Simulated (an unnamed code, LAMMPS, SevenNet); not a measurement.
## How well does each level of theory give the equilibrium lattice constant a of zinc-blende ZnTe?

Reference value: 6.104 Å (measured, room temperature, no zero-point or thermal correction, sources range from 6.089 to 6.104; as tabulated in Albrecht et al. (1997), arXiv:cond-mat/9706128).

```tsv
level (code)	value (Å)
Stillinger–Weber CdTeZnSeHgS0.sw (LAMMPS)	6.101
SevenNet-l3i5 (SevenNet)	6.186
PBE (unnamed code)	[?]
rVV10 (unnamed code)	6.194
HSE06 (unnamed code)	6.146
```

Problem. Some entries are withheld; supply them.

Solution. 
- PBE (unnamed code), value (Å): 6.179

Differences against the reference: Stillinger–Weber CdTeZnSeHgS0.sw -0.05 %, SevenNet-l3i5 +1.34 %, PBE +1.23 %, rVV10 +1.47 %, HSE06 +0.69 %.

Leaving aside Stillinger–Weber CdTeZnSeHgS0.sw, which can be fitted to such values or carry a doubt: Of these levels HSE06 (+0.69 %) comes nearest. Farthest off: SevenNet-l3i5 (+1.34 %), rVV10 (+1.47 %). All 4 levels lie above the reference.

The reference has no zero-point or thermal correction, while the calculations are for a static lattice, so the differences are not the levels' errors alone. A static lattice is as a rule a little smaller than the measured one.  Stillinger–Weber CdTeZnSeHgS0.sw: the potential file covers more elements than this solid holds. Cutoffs and k meshes differ between the levels. The unnamed code's density-functional and Hartree–Fock values are scalar-relativistic unless marked +SOC, with PAW data made under PBE.

Empirical potentials (Stillinger–Weber CdTeZnSeHgS0.sw) are fitted to chosen data, which need not cover the solid at hand: agreement can be built in, and what lay outside the fit can be far off. Machine-learned potentials (SevenNet-l3i5) are trained on DFT data, which may include these solids.

Differences are worked out from the printed values.
